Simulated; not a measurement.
Ag$_{2}$O (Pn-3m): measured values beside static-lattice DFT from the program (plane waves, PAW), each functional on its own relaxed cell.

Basis and source of the measured values:
- a, V: 0 K or low temperature; 15 K; as given in M. K. Gupta, R. Mittal, S. L. Chaplot et al., Journal of Applied Physics (2014), arXiv:1311.4701
- gap: photoconductivity; temperature not stated; as given in Jiangang He, Cesare Franchini, Journal of Physics Condensed Matter (2017), arXiv:1706.08159
- ΔH_f: room temperature; 298 K; as given in arXiv:1811.08952

| quantity | measured | r²SCAN |
|---|---|---|
| a (Å) | 4.745 | 4.757 |
| V (Å³/atom) | 17.81 | 17.94 |
| gap (eV) | 1.20 | 0.24 |
| ΔH_f (eV/atom) | -0.11 | -0.14 |
| gap with spin–orbit coupling (eV) | 1.20 | 0.10 |

Where the basis is not the static lattice, differences also hold thermal and zero-point effects, which the calculations leave out.

The cell was relaxed under the symmetry of its start. Rows with no word on spin ran without spin polarisation. Spin–orbit coupling is left out wherever it is not named.

Potentials: the later of the program's two PAW sets.

The program is a plane-wave DFT code.

Formation energies count from the lowest solids of the elements computed at the same level, not from gases.
